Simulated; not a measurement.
Cubic perovskite SrTiO₃ (cubic form, which distorts at low temperature)

Method: r²SCAN (PAW).

Run with plane-wave cutoff 600 eV, 6×6×6 k mesh, no spin polarisation, scalar-relativistic PAW data made under PBE.

Cell: measured lattice: a = 3.905 Å, b = 3.905 Å, c = 3.905 Å, α = 90.00°, β = 90.00°, γ = 90.00°.

```
Property                                         Value
---------------------------------------------  -------
elastic constant C11                           354 GPa
elastic constant C12                           108 GPa
elastic constant C44                           122 GPa
Voigt–Reuss–Hill bulk modulus                  190 GPa
Voigt–Reuss–Hill shear modulus (Hill average)  123 GPa
Young modulus                                  303 GPa
Poisson ratio                                    0.235
```

Measured, for comparison: elastic constant C11 318 GPa, elastic constant C12 103 GPa, elastic constant C44 124 GPa (273 K, no zero-point or thermal correction; as tabulated in Frostenson et al. (2021), arXiv:2109.07393). Computed (rounded) less measured: elastic constant C11 +11 %, elastic constant C12 +5 %, elastic constant C44 -2 %. A static lattice is as a rule a little smaller and stiffer than an uncorrected measurement, which narrows the difference in the elastic constant C12 and would widen misses of the other sign.

Note: the cell isn't this level's own, so it is under some stress, which shifts stiffness and frequencies.

Elastic constants are with the ions relaxed.

The computed numbers hold no vibrational or temperature effects.

The program is a first-principles code.
